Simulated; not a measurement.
KBr (rock salt, Fm-3m), DFT-r²SCAN with PAW potentials, all energies at zero smearing, with the estimated change up to a 700 eV cutoff added, with one set of potentials and settings (totals compare only within such a set). Cell of 2 atoms (1 K, 1 Br): -4339.316 eV.

```tsv
element	reference phase	E (eV/atom)
K	Im-3m, 1 atoms in the cell	-1542.4813
Br	Cmce, 4 atoms in the cell	-2792.8603
```

Formation energy per atom, worked out: (-4339.316 − 1×(-1542.4813) − 1×(-2792.8603))/2 = -1.987 eV/atom (-192 kJ per mol of atoms), at 0 K, without zero-point energy or fitted corrections.

Measured, for comparison: ΔH_f (eV/atom) -2.04 [room temperature; 298 K; as given in Amanda Wang, Ryan Kingsbury, Matthew McDermott et al., Scientific Reports (2021), doi:10.1038/s41598-021-94550-5] against -1.99. The calculation is for a static lattice.

The cell was relaxed with r²SCAN under the symmetry of its start; phonons on a q-mesh show no instability. The references are the lowest solids computed at this level, not always the standard phases.

Potentials: the later of the program's two PAW sets.
